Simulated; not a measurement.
# C₃H₇FO: a spread of methods and bases, part 2 of 2

Gaussian basis; the settings change from run to run.

### Step 7. wB97/def2-TZVPP

Set apart from the defaults: unrestricted orbitals, coordinates scaled by 0.96, high accuracy, the search for lower states set to light.

in.yaml reads:

```yaml
crystal:
  periodic: [false, false, false]
  atoms:
    - {symbol: C, position_ang: [-0.885768, 1.215124, 0.832463]}
    - {symbol: C, position_ang: [0.092329, 0.534318, 0.015084]}
    - {symbol: O, position_ang: [-0.155659, -0.806276, 0.074273]}
    - {symbol: C, position_ang: [0.598642, -1.528403, -0.711508]}
    - {symbol: F, position_ang: [1.853331, -1.571710, -0.274740]}
    - {symbol: H, position_ang: [-0.820568, 0.894594, 1.827882]}
    - {symbol: H, position_ang: [-1.856806, 1.025426, 0.487129]}
    - {symbol: H, position_ang: [-0.719428, 2.249815, 0.806943]}
    - {symbol: H, position_ang: [1.067636, 0.727852, 0.356218]}
    - {symbol: H, position_ang: [0.032479, 0.851062, -0.989842]}
    - {symbol: H, position_ang: [0.642215, -1.137376, -1.690569]}
    - {symbol: H, position_ang: [0.225516, -2.507420, -0.700692]}
basis:
  gaussian: {orbitals: def2-TZVPP}
magnetization: {spin_polarized: true, initial_magnetization: 0}
hamiltonian: {xc: {name: wB97}}
accuracy: high
scf: {lower_state_search: light}
output: {forces: true}
```

The run is started by

```bash
$ dft run in.yaml --threads 4 --pin off --events-out ev --progress --plain --max-ram 10444MiB
```

Output, shortened:

```text
Functional definition: wB97
  name "wB97"
  cite "Chai & Head-Gordon, J. Chem. Phys. 128, 084106 (2008) doi:10.1063/1.2834918"
  cite "Becke, J. Chem. Phys. 107, 8554 (1997) doi:10.1063/1.475007"
[...]
  # The coefficients of nought are those of the uniform gas.
[...]
      + integral(e_c_pw_opposite_spin*poly(b97_u_opposite, 1, cos1, cos2, cos3, cos4))
4545 factors; integrals over basis functions are off by at most 4.4e-8 eV
691 factors; integrals over basis functions are off by at most 2.6e-9 eV
[...]
mean field -7990.41860076 eV, -293.6424674776 hartree, gradient 1.5e-8 eV, S^2 0.000000; 0 other end points of the search recorded, 0 dependent functions left out
[...]
reference -7990.41859970 eV, -293.6424674386 hartree; 21, 21 occupied and 232, 232 virtual orbitals, 4545 factors
Total energy: -7990.41859970 eV, -293.6424674386 hartree
[...]
Atom 2 at    -0.155659    -0.806276     0.074273 Å, force    -2.232401    -0.598426     1.812422 eV/Å
Atom 3 at     0.598642    -1.528403    -0.711508 Å, force    -0.253053    -0.988698    -1.070963 eV/Å
Atom 4 at     1.853331    -1.571710    -0.274740 Å, force     2.946501    -0.133655     0.960255 eV/Å
Atom 5 at    -0.820568     0.894594     1.827882 Å, force     0.076321    -0.498582     1.626929 eV/Å
Atom 6 at    -1.856806     1.025426     0.487129 Å, force    -1.592023    -0.290014    -0.533905 eV/Å
Atom 7 at    -0.719428     2.249815     0.806943 Å, force     0.197147     1.693984     0.016128 eV/Å
Atom 8 at     1.067636     0.727852     0.356218 Å, force     1.635409     0.400425     0.518726 eV/Å
Atom 9 at     0.032479     0.851062    -0.989842 Å, force    -0.041741     0.564960    -1.632834 eV/Å
Atom 10 at     0.642215    -1.137376    -1.690569 Å, force    -0.025781     0.598156    -1.712812 eV/Å
Atom 11 at     0.225516    -2.507420    -0.700692 Å, force    -0.662997    -1.721254    -0.146678 eV/Å
Dipole moment:    -0.177046     0.208396    -0.192523 e Å
```

Run time: 20 s. Hardware: 4 threads of Intel Xeon 6975P-C, shared host; peak memory 2.6 GiB.

Largest force 3.102 eV/Å, dipole 1.61 D, ⟨S²⟩ 0.000.

### Step 8. RPBE/def2-TZVPP

This run has D4 dispersion.

in.yaml reads:

```yaml
crystal:
  periodic: [false, false, false]
  atoms:
    - {symbol: C, position_ang: [-0.922675, 1.265755, 0.867149]}
    - {symbol: C, position_ang: [0.096176, 0.556581, 0.015713]}
    - {symbol: O, position_ang: [-0.162145, -0.839871, 0.077368]}
    - {symbol: C, position_ang: [0.623586, -1.592086, -0.741155]}
    - {symbol: F, position_ang: [1.930554, -1.637198, -0.286187]}
    - {symbol: H, position_ang: [-0.854758, 0.931869, 1.904044]}
    - {symbol: H, position_ang: [-1.934172, 1.068152, 0.507426]}
    - {symbol: H, position_ang: [-0.749404, 2.343558, 0.840566]}
    - {symbol: H, position_ang: [1.112121, 0.758179, 0.371061]}
    - {symbol: H, position_ang: [0.033833, 0.886522, -1.031085]}
    - {symbol: H, position_ang: [0.668974, -1.184767, -1.761010]}
    - {symbol: H, position_ang: [0.234913, -2.611896, -0.729887]}
basis:
  gaussian: {orbitals: def2-TZVPP}
hamiltonian: {xc: {name: RPBE}, dispersion: d4}
output: {forces: true}
```

Launched as before.

Output, shortened:

```text
Functional definition: RPBE
  name "RPBE"
  cite "Hammer, Hansen & Nørskov, Phys. Rev. B 59, 7413 (1999) doi:10.1103/PhysRevB.59.7413"
  cite "Perdew, Burke & Ernzerhof, Phys. Rev. Lett. 77, 3865 (1996) doi:10.1103/PhysRevLett.77.3865"
[...]
1260 factors; their error is unknown
[...]
mean field -7991.93731121 eV, -293.6982790573 hartree, gradient 3.5e-5 eV, S^2 0.000000; 0 other end points of the search recorded, 0 dependent functions left out
[...]
reference -7991.93735421 eV, -293.6982806374 hartree; 21, 21 occupied and 232, 232 virtual orbitals, 1260 factors
Total energy: -7992.67302393 eV, -293.7253160010 hartree
Atom 0 at    -0.922675     1.265755     0.867149 Å, force    -0.125738     0.098496     0.105973 eV/Å
Atom 1 at     0.096176     0.556581     0.015713 Å, force     0.189159     0.394574    -0.105474 eV/Å
Atom 2 at    -0.162145    -0.839871     0.077368 Å, force    -0.689905    -0.289962     0.526367 eV/Å
Atom 3 at     0.623586    -1.592086    -0.741155 Å, force    -0.281481    -0.252741    -0.499804 eV/Å
Atom 4 at     1.930554    -1.637198    -0.286187 Å, force     1.009349    -0.077608     0.301377 eV/Å
Atom 5 at    -0.854758     0.931869     1.904044 Å, force     0.007273    -0.064533     0.235574 eV/Å
Atom 6 at    -1.934172     1.068152     0.507426 Å, force    -0.230812    -0.035392    -0.073326 eV/Å
Atom 7 at    -0.749404     2.343558     0.840566 Å, force     0.033123     0.239584    -0.000785 eV/Å
Atom 8 at     1.112121     0.758179     0.371061 Å, force     0.234018     0.072838     0.071111 eV/Å
Atom 9 at     0.033833     0.886522    -1.031085 Å, force     0.002454     0.094271    -0.246325 eV/Å
Atom 10 at     0.668974    -1.184767    -1.761010 Å, force    -0.007359     0.093341    -0.300340 eV/Å
Atom 11 at     0.234913    -2.611896    -0.729887 Å, force    -0.140082    -0.272867    -0.014346 eV/Å
Dipole moment:    -0.192050     0.212650    -0.177826 e Å
```

Run time: 1.1 s. Hardware: 4 threads of Intel Xeon 6975P-C, shared host.

Largest force 1.056 eV/Å, dipole 1.62 D.

### Step 9. wB97M-V/def2-SVPD

This run has atoms shaken by 0.15 Å, a point charge of 0.50 e beside it.

in.yaml reads:

```yaml
crystal:
  periodic: [false, false, false]
  atoms:
    - {symbol: C, position_ang: [-0.663921, 1.525883, 0.854377]}
    - {symbol: C, position_ang: [0.021414, 0.439535, -0.066464]}
    - {symbol: O, position_ang: [-0.209099, -0.966982, 0.035605]}
    - {symbol: C, position_ang: [0.922097, -1.620852, -0.711400]}
    - {symbol: F, position_ang: [2.048962, -1.747209, -0.237862]}
    - {symbol: H, position_ang: [-1.003279, 1.128723, 2.068262]}
    - {symbol: H, position_ang: [-2.012598, 1.140233, 0.534264]}
    - {symbol: H, position_ang: [-0.968603, 2.584976, 0.725991]}
    - {symbol: H, position_ang: [1.205855, 0.768956, 0.538749]}
    - {symbol: H, position_ang: [-0.100885, 1.139679, -1.157848]}
    - {symbol: H, position_ang: [0.679718, -1.123359, -1.847532]}
    - {symbol: H, position_ang: [0.042366, -2.571150, -0.895116]}
basis:
  gaussian: {orbitals: def2-SVPD, point_charges: [{charge: 0.50, position_ang: [4.928, 0.827, -0.557]}]}
hamiltonian: {xc: {name: wB97M-V}}
```

Launched as before.

Output, shortened:

```text
Functional definition: wB97M-V
  name "wB97M-V"
  cite "Mardirossian & Head-Gordon, J. Chem. Phys. 144, 214110 (2016) doi:10.1063/1.4952647"
  cite "Becke, J. Chem. Phys. 107, 8554 (1997) doi:10.1063/1.475007"
  cite "Vydrov & Van Voorhis, J. Chem. Phys. 133, 244103 (2010) doi:10.1063/1.3521275"
  # Of w^i u^j: cxij and so on, Table III.
[...]
  gx(w, u) = 1 - cx + cx01*u + cx10*w
  gss(w, u) = css00 + css04*u^4 + css10*w + css20*w^2 + css43*w^4*u^3
  gos(w, u) = cos00 + cos10*w + (cos20 + cos21*u)*w^2 + (cos60 + cos61*u)*w^6
[...]
      + integral(e_c_pw_mod_opposite_spin*gos(b97_w_opposite, b97_u_opposite)) + vv10(b, c)
1325 factors; their error is unknown
544 factors; integrals over basis functions are off by at most 1.3e-5 eV
[...]
mean field -7973.22151435 eV, -293.0104862088 hartree, gradient 4.1e-5 eV, S^2 0.000000; 0 other end points of the search recorded, 0 dependent functions left out
reference -7973.22157250 eV, -293.0104883457 hartree; 21, 21 occupied and 141, 141 virtual orbitals, 1325 factors
Total energy: -7973.22157250 eV, -293.0104883457 hartree
```

It took 2.3 s on 4 threads of Intel Xeon 6975P-C, shared host.

### Step 10. B3LYP/cc-pVTZ

Set apart from the defaults: atoms shaken by 0.15 Å.

in.yaml reads:

```yaml
crystal:
  periodic: [false, false, false]
  atoms:
    - {symbol: C, position_ang: [-0.850498, 1.217553, 0.918631]}
    - {symbol: C, position_ang: [0.171869, 0.530419, 0.155071]}
    - {symbol: O, position_ang: [-0.183016, -0.871318, 0.059720]}
    - {symbol: C, position_ang: [0.610589, -1.648224, -0.671422]}
    - {symbol: F, position_ang: [1.863570, -1.745817, -0.482073]}
    - {symbol: H, position_ang: [-0.806353, 0.813488, 1.950702]}
    - {symbol: H, position_ang: [-1.786470, 1.239736, 0.782393]}
    - {symbol: H, position_ang: [-0.714278, 2.320582, 0.754295]}
    - {symbol: H, position_ang: [1.379553, 0.978987, 0.642971]}
    - {symbol: H, position_ang: [0.025314, 1.030205, -1.265874]}
    - {symbol: H, position_ang: [0.721966, -1.261459, -1.752978]}
    - {symbol: H, position_ang: [0.368650, -2.393873, -0.976132]}
basis:
  gaussian: {orbitals: cc-pVTZ}
hamiltonian: {xc: {name: B3LYP}}
```

Launched as before.

Output, shortened:

```text
Functional definition: B3LYP
  name "B3LYP"
  cite "Stephens, Devlin, Chabalowski & Frisch, J. Phys. Chem. 98, 11623 (1994) doi:10.1021/j100096a001"
  cite "Becke, Phys. Rev. A 38, 3098 (1988) doi:10.1103/PhysRevA.38.3098"
  cite "Lee, Yang & Parr, Phys. Rev. B 37, 785 (1988) doi:10.1103/PhysRevB.37.785"
  cite "Vosko, Wilk & Nusair, Can. J. Phys. 58, 1200 (1980) doi:10.1139/p80-159"
[...]
1225 factors; their error is unknown
[...]
mean field -7985.83087466 eV, -293.4738716530 hartree, gradient 7.6e-5 eV, S^2 0.000000; 0 other end points of the search recorded, 0 dependent functions left out
reference -7985.83113117 eV, -293.4738810796 hartree; 21, 21 occupied and 227, 227 virtual orbitals, 1225 factors
Total energy: -7985.83113117 eV, -293.4738810796 hartree
```

Run time: 1.1 s. Hardware: 4 threads of Intel Xeon 6975P-C, shared host.

### Step 11. The runs in one table

```
            level  charge  multiplicity               geometry  functions  energy (eV)   time
     wPBEh/STO-3G      -1             2                relaxed         32    -7867.664  1.1 s
 PBE0/aug-pcseg-2       0             1  relaxed, point charge        391    -7983.610  2.8 s
     B2PLYP/6-31G       0             1                relaxed         59    -7976.133  0.8 s
    B97/def2-TZVP       0             3                 scaled        197    -7978.349    7 s
 HSE06/def2-mTZVP       0             1                 scaled        121    -7982.062  0.6 s
  wB97/def2-TZVPP       0             1                 scaled        253    -7990.419   20 s
  RPBE/def2-TZVPP       0             1                relaxed        253    -7992.673  1.1 s
wB97M-V/def2-SVPD       0             1   shaken, point charge        162    -7973.222  2.3 s
    B3LYP/cc-pVTZ       0             1                 shaken        248    -7985.831  1.1 s
```

### Step 12. Results

What follows sums up all 2 parts.

| quantity | value |
| --- | --- |
| runs | 9 |
| quickest | HSE06/def2-mTZVP, 0.6 s |
| slowest | wB97/def2-TZVPP, 20 s |
| spread of total energies, same state and geometry | 16.5 eV |
| dipole, same state and geometry | 1.62 to 2.01 D |

**Reading.** Run time spans a factor of 33, from HSE06/def2-mTZVP to wB97/def2-TZVPP. The jobs differ in tasks and options as well as level. The totals spread over 17 eV; they can't be compared across methods or bases. At the PBE0-D4/def2-TZVP geometry and in the same state, the sound runs without point charges leave forces up to 2.26 eV/Å (B2PLYP/6-31G), against 3.1 eV/Å where the atoms were moved.
